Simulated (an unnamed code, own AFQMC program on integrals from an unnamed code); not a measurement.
# AlBH₂ (singlet): AFQMC on the coupled-cluster ladder at distance B1–Al2 = 6.959 Å, cc-pVDZ, part 2 of 2

unnamed code, Gaussian basis, and an in-house AFQMC program on its integrals; all values are calculated; cc-pVDZ, frozen cores. Earlier steps stand in the parts before.

### 14 CCSDT(Q) on UHF

Contents of in.yaml:

```yaml
crystal:
  periodic: [false, false, false]
  atoms:
    - {symbol: B, position_ang: [0.000000, -0.483467, 3.467333]}
    - {symbol: Al, position_ang: [0.000000, 0.711680, -3.388271]}
    - {symbol: H, position_ang: [0.000000, 0.119893, 4.501343]}
    - {symbol: H, position_ang: [0.000000, -0.348106, -4.580404]}
basis:
  gaussian: {orbitals: cc-pVDZ}
magnetization: {spin_polarized: true, initial_magnetization: 0}
correlation: {method: ccsdt_q, electrons: outside_noble_gas}
```

Command:

```sh
> dft run in.yaml --threads 1 --pin off --events-out ev --progress --plain --max-ram 1382MiB
```

The program printed, shortened:

```text
Functional definition: HF
  name "HF"
  cite "Fock, Z. Phys. 61, 126 (1930) doi:10.1007/BF01340294"
  parent pbe
[...]
720 factors; integrals over basis functions are off by at most 1.6e-7 eV
[...]
mean field -7281.35821436 eV, -267.5849788960 hartree, gradient 9.2e-10 eV, S^2 0.641441; 34 other end points of the search recorded, 0 dependent functions left out
determinant -7281.35821436 eV, -267.5849788960 hartree, with singles and doubles -7285.44824542 eV, -267.7352847650 hartree
determinant -7281.35610554 eV, -267.5849013982 hartree, with singles and doubles -7285.44841622 eV, -267.7352910419 hartree
determinant -7281.35605122 eV, -267.5848994020 hartree, with singles and doubles -7285.44843822 eV, -267.7352918501 hartree
determinant -7279.70080137 eV, -267.5240700920 hartree, with singles and doubles -7283.78227537 eV, -267.6740614948 hartree
[...]
determinant -7281.35821436 eV, -267.5849788960 hartree, with singles and doubles -7285.54647973 eV, -267.7388948092 hartree
determinant -7281.35610554 eV, -267.5849013982 hartree, with singles and doubles -7285.54663142 eV, -267.7389003838 hartree
determinant -7281.35605122 eV, -267.5848994020 hartree, with singles and doubles -7285.54664739 eV, -267.7389009707 hartree
[...]
6 core orbitals not correlated: weight in the atoms' cores, before any rotation towards them, 1.000 or more for the frozen orbitals, at most 0.000 for the correlated occupied ones
reference -7281.35605122 eV, -267.5848994021 hartree; 4, 4 occupied and 32, 32 virtual orbitals, 720 factors
second order -2.64345960 eV of doubles, -0.00000000 eV of singles
cycle   1  -3.36982238 eV  change   -7.3e-1 eV  update   9.2e-2
[...]
cycle  31  -4.27771994 eV  change   -1.6e-7 eV  update   9.6e-7
perturbative correction -0.00222290 eV, -0.0000816901 hartree
Total energy: -7285.63599406 eV, -267.7421844004 hartree
```

Wall time 17 s (1 thread of Intel Xeon Platinum 8488C (Sapphire Rapids), shared host).

From the report: ⟨S²⟩ of the determinant 0.635 (pure singlet: 0.00); correlation -4.2799 eV; T1 0.131; largest double amplitude 0.15. The determinant is far from a pure spin state, so its energy mixes those of several spin states (harmless only where they are near-degenerate, as at dissociation).

### 15 Phaseless AFQMC, single-determinant trial on UHF

It reads the integrals that the CCSD(T) run on this determinant wrote.

Command:

```sh
> afqmc ham --method phaseless --trial hf --walkers 120 --populations 1 --least-time 40 --time-step 0.005 --steps-per-block 20 --equilibration-blocks 160 --max-blocks 600 --target-error 0.00204 --factor-cut 1e-05 --start spin_pure --seed 9523 --taylor-order 6
```

The program printed:

```text
orbitals 36  electrons 4 4  factors 232 of 401
reference energy -267.58489882 Eh
CCSD correlation -0.15400088 Eh in 17 cycles, weight of the determinant in the CISD state 0.6482
energy of the start -267.591461 Eh
 block  time / (1/Eh)  mean weight  energy / Eh
     1     0.100  1.0009  -267.613800
     2     0.200  1.0000  -267.631487
     3     0.300  1.0012  -267.642602
     4     0.400  1.0011  -267.653904
     5     0.500  0.9995  -267.661238
     6     0.600  1.0004  -267.669415
     7     0.700  1.0002  -267.676700
     8     0.800  0.9989  -267.683089
     9     0.900  1.0012  -267.695748
    10     1.000  1.0009  -267.698096
    15     1.500  1.0010  -267.708337
    29     2.900  0.9982  -267.736402
    43     4.300  0.9996  -267.736407
    57     5.700  0.9996  -267.753457
    71     7.100  1.0015  -267.740113
    85     8.500  1.0012  -267.719654
    99     9.900  1.0004  -267.746097
   113    11.300  0.9990  -267.734680
   127    12.700  1.0004  -267.747494
   141    14.100  0.9995  -267.773077
   155    15.500  1.0007  -267.735792
   169    16.900  1.0015  -267.745337
   183    18.300  0.9995  -267.734588
   197    19.700  1.0012  -267.751535
   211    21.100  1.0013  -267.736835
   225    22.500  1.0015  -267.763634
   239    23.900  1.0011  -267.736840
   253    25.300  0.9996  -267.739222
   267    26.700  1.0002  -267.743203
   281    28.100  1.0000  -267.756517
   295    29.500  0.9987  -267.716284
   309    30.900  1.0001  -267.735461
   323    32.300  0.9997  -267.736239
   337    33.700  0.9977  -267.730457
   351    35.100  0.9993  -267.730739
   365    36.500  0.9997  -267.747536
   379    37.900  0.9992  -267.754656
   393    39.300  1.0004  -267.762753
   407    40.700  1.0016  -267.741519
   421    42.100  1.0010  -267.746585
   435    43.500  1.0013  -267.755859
   449    44.900  1.0009  -267.727670
   463    46.300  0.9994  -267.744987
   477    47.700  0.9997  -267.769405
   491    49.100  0.9984  -267.748816
   505    50.500  0.9993  -267.749023
   519    51.900  0.9993  -267.742388
   533    53.300  0.9998  -267.743943
   547    54.700  1.0003  -267.730368
blocks merged  error / Eh  count
     1  0.000750  400
     2  0.001011  200
     4  0.001333  100
     8  0.001703  50
    16  0.001982  25
    32  0.002616  12
energy -267.743084 +/- 0.001982 Eh
```

Energy -7285.6605 ± 0.0539 eV. Caveats: constraint bias not in the error. The error still grows with block length (0.0464 to 0.0712 eV), so the bar may be too small.

### 16 All levels side by side

On the RHF determinant, counted from CCSDT(Q) (a yardstick, not exact):

```tsv
level	energy (eV)	from CCSDT(Q) (meV)	statistical error (meV)
HF	-7281.1669	+4469.9	
MP2	-7284.2168	+1420.1	
CCSD	-7285.5517	+85.2	
CCSD(T)	-7285.6143	+22.6	
CCSDT(Q)	-7285.6368	0.0	
Phaseless AFQMC, CISD trial, step 0.005, 60 walkers	-7285.6124	+24.4	11.7
Phaseless AFQMC, single-determinant trial, step 0.005, 120 walkers	-7285.8347	-197.9	54.4
```

On the UHF determinant, counted from CCSDT(Q) (a yardstick, not exact):

```tsv
level	energy (eV)	from CCSDT(Q) (meV)	statistical error (meV)
HF	-7281.3560	+4280.0	
MP2	-7283.9995	+1636.5	
CCSD	-7285.5466	+89.4	
CCSD(T)	-7285.6106	+25.4	
CCSDT(Q)	-7285.6360	0.0	
Phaseless AFQMC, single-determinant trial, step 0.005, 120 walkers	-7285.6605	-24.5	53.9
```

The functionals' totals stand on their own zeros and serve differences with other points: PBE -7294.264 eV; r2SCAN -7297.932 eV; PBE0 -7295.229 eV; B3LYP -7300.476 eV; wB97M-V -7298.792 eV; B2PLYP -7295.524 eV.

### 17 Results

This closing draws on all 2 parts.

| quantity | value |
| --- | --- |
| CCSD(T) on RHF from CCSDT(Q) | +22.6 meV |
| Phaseless AFQMC, CISD trial on RHF from CCSDT(Q) | +24.4 ± 11.7 meV |
| Phaseless AFQMC, single-determinant trial on RHF from CCSDT(Q) | -197.9 ± 54.4 meV |
| CCSD(T) on UHF from CCSDT(Q) | +25.4 meV |
| Phaseless AFQMC, single-determinant trial on UHF from CCSDT(Q) | -24.5 ± 53.9 meV |

On RHF the phaseless walk with the CISD trial lies +24.4 meV from CCSDT(Q), within three error bars. A single-determinant trial moves the result by -222.3 meV. Error bars are statistical and leave out the constraint, the time step and what remains of the start.
